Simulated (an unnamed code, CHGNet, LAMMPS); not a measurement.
# How well does each level of theory give the lattice parameter a of rock-salt BaO?

Reference value: 5.54 Å (measured, 300 K, no zero-point or thermal correction; as tabulated in Santana et al. (2016), arXiv:1608.06321).

| level (code) | value (Å) |
|---|---|
| ionic model bush1994 (shell model, LAMMPS) | 5.495 |
| CHGNet 0.3.0 | 5.622 |
| LDA (unnamed code) | 5.434 |
| PBE (unnamed code) | 5.574 |
| PBEsol-D3(BJ) (unnamed code) | 5.441 |
| rVV10 (unnamed code) | 5.574 |
| HSE06 (unnamed code) | ? |
| PBE0-D3(BJ) (unnamed code) | ? |
| Hartree–Fock (unnamed code) | ? |

What belongs in the gaps?


- HSE06 (unnamed code), value (Å): 5.532
- PBE0-D3(BJ) (unnamed code), value (Å): 5.480
- Hartree–Fock (unnamed code), value (Å): 5.636

Differences against the reference: ionic model bush1994 -0.81 %, CHGNet 0.3.0 +1.48 %, LDA -1.91 %, PBE +0.61 %, PBEsol-D3(BJ) -1.79 %, rVV10 +0.61 %, HSE06 -0.14 %, PBE0-D3(BJ) -1.08 %, Hartree–Fock +1.73 %.

The reference is not for a static lattice or low temperature, so close values are not ranked against it. Off by more than 1.25 %, or 1.75 % on the side where a correction would as a rule narrow the miss (bounds picked here): LDA (-1.91 %), PBEsol-D3(BJ) (-1.79 %), Hartree–Fock (+1.73 %), CHGNet 0.3.0 (+1.48 %).

The measured value isn't corrected to a static lattice, so vibrations enter the comparison. A static lattice is as a rule a little smaller than the measured one.  Cutoffs and k meshes differ between the levels. The unnamed code's density-functional and Hartree–Fock values are scalar-relativistic unless marked +SOC, with PAW data made under PBE.

Empirical potentials (ionic model bush1994) are fitted to chosen data: where that held the value shown, agreement is built in, and what lay outside the fit can be far off. Machine-learned potentials (CHGNet 0.3.0) are trained on DFT data: a solid inside that data is no test of them.

Differences are worked out from the printed values.
